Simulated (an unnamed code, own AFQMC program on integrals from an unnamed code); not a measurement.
# B2H2 (singlet): quantum Monte Carlo beside coupled cluster at distance B1–B2 = 2.148 Å, cc-pVDZ, part 2 of 2

unnamed code, Gaussian basis, and an in-house AFQMC program on its integrals; all values are calculated; cc-pVDZ, frozen cores. Earlier steps stand in the parts before.

### Step 14. CCSD(T) on UHF

in.yaml reads:

```yaml
crystal:
  periodic: [false, false, false]
  atoms:
    - {symbol: B, position_ang: [0.000000, 0.000000, 0.929229]}
    - {symbol: B, position_ang: [0.000000, 0.000000, -1.218771]}
    - {symbol: H, position_ang: [0.000000, 1.023985, 1.552785]}
    - {symbol: H, position_ang: [0.000000, -1.023985, 1.552785]}
basis:
  gaussian: {orbitals: cc-pVDZ}
magnetization: {spin_polarized: true, initial_magnetization: 0}
correlation: {method: ccsd_t, electrons: outside_noble_gas, hamiltonian_folder: ham}
```

Run with:

```
$ dft run in.yaml --threads 1 --pin off --events-out ev --progress --plain --max-ram 1382MiB
```

Output, cut to the lines that bear on the results:

```text
Functional definition: HF
  name "HF"
  cite "Fock, Z. Phys. 61, 126 (1930) doi:10.1007/BF01340294"
  parent pbe
[...]
350 factors; integrals over basis functions are off by at most 1.4e-3 eV
[...]
mean field -1369.95824779 eV, -50.3450370151 hartree, gradient 2.0e-6 eV, S^2 0.691721; 16 other end points of the search recorded, 0 dependent functions left out
determinant -1369.95824779 eV, -50.3450370151 hartree, with singles and doubles -1374.38767742 eV, -50.5078155519 hartree
determinant -1369.26480656 eV, -50.3195535202 hartree, with singles and doubles -1373.64811131 eV, -50.4806369985 hartree
determinant -1368.77516832 eV, -50.3015596467 hartree, with singles and doubles -1372.95453925 eV, -50.4551486955 hartree
determinant -1367.11503930 eV, -50.2405510304 hartree, with singles and doubles -1371.38806390 eV, -50.3975817882 hartree
determinant -1366.99243685 eV, -50.2360454736 hartree, with singles and doubles -1371.40508423 eV, -50.3982072737 hartree
determinant -1369.65447373 eV, -50.3338735246 hartree, with singles and doubles -1374.50512324 eV, -50.5121316062 hartree
2 core orbitals not correlated: weight in the atoms' cores, before any rotation towards them, 1.000 or more for the frozen orbitals, at most 0.000 for the correlated occupied ones
reference -1369.95824779 eV, -50.3450370151 hartree; 4, 4 occupied and 32, 32 virtual orbitals, 350 factors
second order -3.26266056 eV of doubles, -0.00000000 eV of singles
cycle   1  -4.43394725 eV  change   -4.5e-3 eV  update   1.4e-2
[...]
cycle  15  -4.53266627 eV  change    6.3e-6 eV  update   3.8e-6
perturbative correction -0.12224756 eV, -0.0044925149 hartree
Total energy: -1374.61316162 eV, -50.5161019432 hartree
```

It took 4.4 s on 1 thread of Arm Neoverse N1, shared host.

From the report: ⟨S²⟩ of the determinant 0.692 (pure singlet: 0.00); correlation -4.6549 eV; T1 0.127; largest double amplitude 0.09. The determinant is far from a pure spin state, so its energy mixes those of several spin states (harmless only where they are near-degenerate, as at dissociation).

This run also writes the integrals to the folder ham.

### Step 15. CCSDT(Q) on UHF

in.yaml, as its differences from that of step 14:

```diff
@@ -10,2 +10,2 @@
 magnetization: {spin_polarized: true, initial_magnetization: 0}
-correlation: {method: ccsd_t, electrons: outside_noble_gas, hamiltonian_folder: ham}
+correlation: {method: ccsdt_q, electrons: outside_noble_gas}
```

Same command.

Output, cut to the lines that bear on the results:

```text
Functional definition: HF
  name "HF"
  cite "Fock, Z. Phys. 61, 126 (1930) doi:10.1007/BF01340294"
  parent pbe
[...]
693 factors; integrals over basis functions are off by at most 1.7e-7 eV
[...]
mean field -1369.95824977 eV, -50.3450370880 hartree, gradient 2.0e-6 eV, S^2 0.691724; 16 other end points of the search recorded, 0 dependent functions left out
determinant -1369.95824977 eV, -50.3450370880 hartree, with singles and doubles -1374.38766532 eV, -50.5078151072 hartree
determinant -1369.26481022 eV, -50.3195536547 hartree, with singles and doubles -1373.64810321 eV, -50.4806367009 hartree
determinant -1368.77517020 eV, -50.3015597156 hartree, with singles and doubles -1372.95452934 eV, -50.4551483312 hartree
determinant -1367.11504563 eV, -50.2405512632 hartree, with singles and doubles -1371.38805743 eV, -50.3975815504 hartree
determinant -1366.99244452 eV, -50.2360457555 hartree, with singles and doubles -1371.40507578 eV, -50.3982069632 hartree
determinant -1369.65447302 eV, -50.3338734982 hartree, with singles and doubles -1374.50511292 eV, -50.5121312266 hartree
2 core orbitals not correlated: weight in the atoms' cores, before any rotation towards them, 1.000 or more for the frozen orbitals, at most 0.000 for the correlated occupied ones
reference -1369.95824977 eV, -50.3450370880 hartree; 4, 4 occupied and 32, 32 virtual orbitals, 693 factors
second order -3.26267490 eV of doubles, -0.00000000 eV of singles
cycle   1  -3.97254773 eV  change   -7.1e-1 eV  update   8.0e-2
[...]
cycle  35  -4.69063687 eV  change   -4.1e-7 eV  update   2.1e-7
perturbative correction -0.00782222 eV, -0.0002874614 hartree
Total energy: -1374.65670886 eV, -50.5177022749 hartree
```

It took 28 s on 1 thread of Arm Neoverse N1, shared host.

From the report: ⟨S²⟩ of the determinant 0.692 (pure singlet: 0.00); correlation -4.6985 eV; T1 0.146; largest double amplitude 0.11. The determinant is far from a pure spin state, so its energy mixes those of several spin states (harmless only where they are near-degenerate, as at dissociation).

### Step 16. Phaseless AFQMC, CISD trial on UHF

It reads the integrals that the CCSD(T) run on this determinant wrote.

Run with:

```
$ afqmc ham --method phaseless --trial cisd --walkers 70 --populations 1 --least-time 40 --time-step 0.005 --steps-per-block 50 --equilibration-blocks 28 --max-blocks 300 --target-error 0.00034 --factor-cut 1e-05 --start spin_pure --seed 6565 --release-times 0.24,0.51,0.99,1.62,2.4 --release-step 0.03 --release-every 4 --taylor-order 6
```

Output:

```text
orbitals 36  electrons 4 4  factors 267 of 350
reference energy -50.34503702 Eh
CCSD correlation -0.16657148 Eh in 20 cycles, weight of the determinant in the CISD state 0.6679
energy of the start -50.474565 Eh
 block  time / (1/Eh)  mean weight  energy / Eh
     1     0.250  1.0005  -50.487079
     2     0.500  1.0003  -50.494799
     3     0.750  1.0006  -50.500738
     4     1.000  1.0010  -50.503434
     5     1.250  1.0020  -50.507740
     6     1.500  0.9991  -50.509596
     7     1.750  0.9998  -50.512967
     8     2.000  0.9994  -50.511774
     9     2.250  0.9993  -50.512670
    10     2.500  0.9996  -50.517017
    11     2.750  1.0004  -50.517126
    16     4.000  1.0000  -50.515471
    21     5.250  1.0004  -50.516276
    26     6.500  0.9998  -50.510073
    31     7.750  1.0017  -50.514381
    36     9.000  1.0011  -50.515606
    41    10.250  1.0010  -50.507237
    46    11.500  1.0008  -50.515735
    51    12.750  0.9977  -50.515124
    56    14.000  0.9997  -50.519868
    61    15.250  0.9984  -50.515231
    66    16.500  0.9994  -50.510458
    71    17.750  0.9998  -50.517120
    76    19.000  0.9980  -50.521612
    81    20.250  0.9983  -50.521083
    86    21.500  0.9989  -50.515015
    91    22.750  1.0005  -50.518106
    96    24.000  0.9993  -50.506374
   101    25.250  1.0014  -50.514557
   106    26.500  1.0003  -50.512461
   111    27.750  1.0010  -50.511401
   116    29.000  1.0003  -50.511340
   121    30.250  0.9995  -50.514029
   126    31.500  1.0003  -50.520979
   131    32.750  1.0007  -50.512445
   136    34.000  0.9975  -50.514444
   141    35.250  0.9998  -50.511439
   146    36.500  0.9992  -50.518720
   151    37.750  1.0005  -50.518290
   156    39.000  1.0040  -50.517437
   161    40.250  1.0005  -50.519814
   166    41.500  0.9988  -50.529496
   171    42.750  1.0004  -50.518666
   176    44.000  0.9972  -50.524641
   181    45.250  1.0005  -50.516798
   186    46.500  0.9994  -50.514835
   191    47.750  1.0004  -50.522638
   196    49.000  0.9961  -50.509871
   201    50.250  0.9996  -50.508596
   206    51.500  0.9998  -50.515888
   211    52.750  0.9979  -50.515135
   216    54.000  1.0002  -50.525406
   221    55.250  0.9997  -50.522502
   226    56.500  1.0006  -50.522216
blocks merged  error / Eh  count
     1  0.000354  200
     2  0.000435  100
     4  0.000551  50
     8  0.000673  25
    16  0.000868  12
released: time / (1/Eh)  energy / Eh  error  mean overlap
  0.24  -50.516816  0.000790  1.0052
  0.51  -50.517301  0.000732  1.0050
  0.99  -50.516527  0.000809  1.0212
  1.62  -50.518290  0.000820  0.9890
  2.40  -50.517972  0.000895  0.9973
energy -50.516640 +/- 0.000673 Eh
```

Energy -1374.6278 ± 0.0183 eV. Caveats: constraint bias not in the error; error above the target. The error still grows with block length (0.0150 to 0.0236 eV), so the bar may be too small.

### Step 17. Free-projection AFQMC, first-order trial on UHF (settings varied)

It reads the integrals that the CCSD(T) run on this determinant wrote.

Run with:

```
$ afqmc ham --method free --trial mp1 --walkers 50 --time-step 0.05 --max-blocks 30 --target-error 0.00068 --factor-cut 1e-05 --seed 2447 --times 0.0,0.5,1.0,2.0,3.0,4.0 --taylor-order 6
```

Output:

```text
orbitals 36  electrons 4 4  factors 267 of 350
reference energy -50.34503702 Eh
CCSD correlation -0.16657148 Eh in 20 cycles, weight of the determinant in the CISD state 0.6679
repeat  energy at the last time / Eh  error
    10  -50.516770  0.001430
    20  -50.516790  0.001468
    30  -50.517315  0.001447
time / (1/Eh)  energy / Eh  error  mean overlap
  0.00  -50.511502  0.000587  1.0850
  0.50  -50.514826  0.000593  1.0682
  1.00  -50.514589  0.000635  1.0829
  2.00  -50.516459  0.000800  1.0695
  3.00  -50.516987  0.001344  1.0431
  4.00  -50.517315  0.001447  1.0433
energy -50.517315 +/- 0.001447 Eh
```

Energy -1374.6462 ± 0.0394 eV. Caveats: remainder of the start not in the error; start is not spin pure; error above the target.

### Step 18. Free-projection AFQMC, CISD trial on UHF (settings varied)

It reads the integrals that the CCSD(T) run on this determinant wrote.

Run with:

```
$ afqmc ham --method free --trial cisd --walkers 200 --time-step 0.01 --max-blocks 60 --target-error 0.00068 --factor-cut 1e-05 --seed 7627 --times 0.0,0.2,0.4,0.8,1.2 --taylor-order 8
```

Output:

```text
orbitals 36  electrons 4 4  factors 267 of 350
reference energy -50.34503702 Eh
CCSD correlation -0.16657148 Eh in 20 cycles, weight of the determinant in the CISD state 0.6679
repeat  energy at the last time / Eh  error
    10  -50.516869  0.000430
time / (1/Eh)  energy / Eh  error  mean overlap
  0.00  -50.511682  0.000324  1.4966
  0.20  -50.513674  0.000360  1.4894
  0.40  -50.514304  0.000456  1.5021
  0.80  -50.515629  0.000286  1.5061
  1.20  -50.516494  0.000429  1.5102
energy -50.516494 +/- 0.000429 Eh
```

Energy -1374.6238 ± 0.0117 eV. Caveats: remainder of the start not in the error; start is not spin pure.

### Step 19. AFQMC on the ladder

On the RHF determinant, counted from CCSDT(Q) (a yardstick, not exact):

```
                                                          level  energy (eV)  from CCSDT(Q) (meV)  statistical error (meV)
                                                             HF   -1369.6545              +5003.2                                  
                                                            MP2   -1373.2921              +1365.5                                  
                                                           CCSD   -1374.5055               +152.2                                  
                                                        CCSD(T)   -1374.6227                +35.0                                  
                                                       CCSDT(Q)   -1374.6576                  0.0                                  
            Phaseless AFQMC, CISD trial, step 0.005, 70 walkers   -1374.6456                +12.1                     13.1
Free-projection AFQMC, first-order trial, step 0.05, 50 walkers   -1374.5952                +62.4                     48.1
      Free-projection AFQMC, CISD trial, step 0.01, 200 walkers   -1374.6354                +22.3                      5.3
```

On the UHF determinant, counted from CCSDT(Q) (a yardstick, not exact):

```
                                                          level  energy (eV)  from CCSDT(Q) (meV)  statistical error (meV)
                                                             HF   -1369.9582              +4698.5                                  
                                                            MP2   -1373.2209              +1435.8                                  
                                                           CCSD   -1374.4909               +165.8                                  
                                                        CCSD(T)   -1374.6132                +43.5                                  
                                                       CCSDT(Q)   -1374.6567                  0.0                                  
            Phaseless AFQMC, CISD trial, step 0.005, 70 walkers   -1374.6278                +28.9                     18.3
Free-projection AFQMC, first-order trial, step 0.05, 50 walkers   -1374.6462                +10.5                     39.4
      Free-projection AFQMC, CISD trial, step 0.01, 200 walkers   -1374.6238                +32.9                     11.7
```

The functionals' totals stand on their own zeros and serve differences with other points: PBE -1376.373 eV; r2SCAN -1377.885 eV; PBE0 -1376.822 eV; B3LYP -1379.283 eV; wB97M-V -1378.047 eV; B2PLYP -1377.189 eV.

### Step 20. Outcome

The summary covers parts 1 to 2.

| quantity | value |
| --- | --- |
| CCSD(T) on RHF from CCSDT(Q) | +35.0 meV |
| Phaseless AFQMC, CISD trial on RHF from CCSDT(Q) | +12.1 ± 13.1 meV |
| CCSD(T) on UHF from CCSDT(Q) | +43.5 meV |
| Phaseless AFQMC, CISD trial on UHF from CCSDT(Q) | +28.9 ± 18.3 meV |

**Reading.** On RHF the phaseless walk with the CISD trial lies +12.1 meV from CCSDT(Q), within three error bars. On UHF the phaseless walk with the CISD trial lies +28.9 meV from CCSDT(Q), within three error bars. Error bars are statistical and leave out the constraint, the time step and what remains of the start.
